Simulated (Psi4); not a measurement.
# SiS (SMILES [Si-]#[S+]) at wB97X-V/cc-pVTZ

Aim: the energy change on altering one bond length of SiS at wB97X-V/cc-pVTZ, from 2 runs. 

The calculation is run with Psi4 1.11.

1 further run of the same task is left out (it didn't finish).

**Experimental background.**

NIST CCCBDB quotes, for the gas: dipole moment 1.73 D.

The runs below are set against these values where they give the same quantity.

## 1. The structure to begin with

SiS: 2 atoms, total charge 0, spin state singlet. SMILES: `[Si-]#[S+]`. The bond length is the measured one.

Bond lengths: Si1–S2 1.929 Å.

## 2. The energy at wB97X-V/cc-pVTZ

The input, calc.py:

```python
import psi4

psi4.set_memory(1600000000)
psi4.set_num_threads(1)
psi4.core.set_output_file('psi4.out', False)

m = psi4.geometry("""
0 1
Si     0.000000     0.000000     0.000000
S      0.000000     0.000000     1.929321
symmetry c1
""")

psi4.set_options({
    'basis': 'cc-pVTZ',
    'puream': True,
    'e_convergence': 1e-09,
    'd_convergence': 1e-08,
    'scf_type': 'pk',
    'dft_radial_points': 99,
    'dft_spherical_points': 590,
})

E = psi4.energy('wb97x-v', molecule=m)
print('E =', round(E, 9))
```

On the command line:

```sh
$ python calc.py
```

psi4.out:

```text
[...]
  Running in c1 symmetry.
[...]
  Nuclear repulsion =   61.439073741528752
[...]
  Multiplicity = 1
[...]
  Nalpha       = 15
  Nbeta        = 15
[...]
    Number of basis functions: 68
[...]
   @RKS iter   1:  -687.55857340889520   -5.07684e-01   4.91662e-03 ADIIS/DIIS
[...]
   @RKS iter  10:  -687.60595252191320   -4.35421e-11   8.30867e-09 DIIS
[...]
    Orbital Energies [Eh]
    ---------------------
    Doubly Occupied:
       1A    -88.875755     2A    -66.205173     3A     -8.034401
       4A     -5.987207     5A     -5.987207     6A     -5.986282
       7A     -5.437535     8A     -3.789364     9A     -3.789364
      10A     -3.782074    11A     -0.837823    12A     -0.543884
      13A     -0.385302    14A     -0.385302    15A     -0.378787
[...]
  @RKS Final Energy:  -687.60595252191320
   => Energetics <=
    Nuclear Repulsion Energy =             61.4390737415287518
    One-Electron Energy =               -1073.4182050622216593
    Two-Electron Energy =                 359.2483427321463409
    DFT Exchange-Correlation Energy =     -35.0009344558206266
    Empirical Dispersion Energy =           0.0000000000000000
    VV10 Nonlocal Energy =                  0.1257705224540212
    Total Energy =                       -687.6059525219131956
[...]
 Multipole Moments:
 ------------------------------------------------------------------------------------
     Multipole            Electronic (a.u.)      Nuclear  (a.u.)        Total (a.u.)
 ------------------------------------------------------------------------------------
 L = 1.  Multiply by 2.5417464519 to convert [e a0] to [Debye]
 Dipole X            :         -0.0000000            0.0000000           -0.0000000
 Dipole Y            :          0.0000000            0.0000000            0.0000000
 Dipole Z            :         -0.7549839            0.0013275           -0.7536564
 Magnitude           :                                                    0.7536564
[...]
```

Standard output:

```text
E = -687.605952522
```

Wall time 25 s (1 thread of Intel Xeon Platinum 8259CL at 2.50GHz (Skylake/Cascade Lake), shared host); peak memory 0.67 GiB.

## 3. The distorted shape

The input, job.dat:

```
memory 1.6 GB

molecule mol {
  Si     0.00000000     0.00000000    -2.91675259
  S      0.00000000     0.00000000     3.64588830
  units au
  symmetry c1
  no_reorient
  no_com
}

set {
  basis                cc-pVTZ
  puream               true
  e_convergence        1e-09
  d_convergence        1e-08
  scf_type             pk
  dft_radial_points    99
  dft_spherical_points 590
}

energy('wb97x-v')
print_variables()
```

On the command line:

```sh
$ psi4 -n 1 job.dat job.out
```

job.out:

```text
[...]
  Running in c1 symmetry.
[...]
  Nuclear repulsion =   34.132600542157654
[...]
  Multiplicity = 1
[...]
  Nalpha       = 15
  Nbeta        = 15
[...]
    Number of basis functions: 68
[...]
   @RKS iter   1:  -686.79059496791899   -4.05331e-01   9.58014e-03 DIIS/ADIIS
[...]
   @RKS iter  18:  -687.33604809320821   -4.09273e-12   2.09882e-09 DIIS
[...]
    Orbital Energies [Eh]
    ---------------------
    Doubly Occupied:
       1A    -88.862585     2A    -66.303305     3A     -8.013457
       4A     -5.979495     5A     -5.959809     6A     -5.959809
       7A     -5.526750     8A     -3.881045     9A     -3.881045
      10A     -3.866738    11A     -0.723157    12A     -0.598134
      13A     -0.307360    14A     -0.302468    15A     -0.302468
[...]
  @RKS Final Energy:  -687.33604809320821
   => Energetics <=
    Nuclear Repulsion Energy =             34.1326005421576539
    One-Electron Energy =               -1018.2371588406836054
    Two-Electron Energy =                 331.4836788561754020
    DFT Exchange-Correlation Energy =     -34.8428290864601422
    Empirical Dispersion Energy =           0.0000000000000000
    VV10 Nonlocal Energy =                  0.1276604356024290
    Total Energy =                       -687.3360480932082055
[...]
 Multipole Moments:
 ------------------------------------------------------------------------------------
     Multipole            Electronic (a.u.)      Nuclear  (a.u.)        Total (a.u.)
 ------------------------------------------------------------------------------------
 L = 1.  Multiply by 2.5417464519 to convert [e a0] to [Debye]
 Dipole X            :         -0.0000000            0.0000000           -0.0000000
 Dipole Y            :         -0.0000000            0.0000000           -0.0000000
 Dipole Z            :        -19.9705786           17.4996765           -2.4709020
 Magnitude           :                                                    2.4709020
[...]
```

Wall time 41 s (1 thread of Intel Xeon Platinum 8259CL at 2.50GHz (Skylake/Cascade Lake), shared host); peak memory 0.65 GiB.

## 4. Summary of results

At wB97X-V/cc-pVTZ:

| quantity | value |
| --- | --- |
| first shape: total energy | -687.60595 Eh |
| first shape: dipole moment | 1.92 D |
| first shape: HOMO energy | -10.31 eV |
| first shape: LUMO energy | -0.26 eV |
| first shape: HOMO–LUMO gap | 10.05 eV |
| distorted shape: total energy | -687.33605 Eh |
| distorted shape: dipole moment | 6.28 D |
| distorted shape: HOMO energy | -8.23 eV |
| distorted shape: LUMO energy | -2.46 eV |
| distorted shape: HOMO–LUMO gap | 5.77 eV |
| energy change with the Si1–S2 bond stretched from 1.929 to 3.473 Å | 7.344 eV |

With the Si1–S2 bond stretched from 1.929 to 3.473 Å the energy rises by 7.34 eV (709 kJ/mol). The first shape isn't relaxed at this level, so the change isn't measured from a minimum. A restricted reference can't describe the breaking bond well at this length. The measured dipole moment is 1.73 D (NIST CCCBDB); the computed value is 0.19 D (11 %) too high.
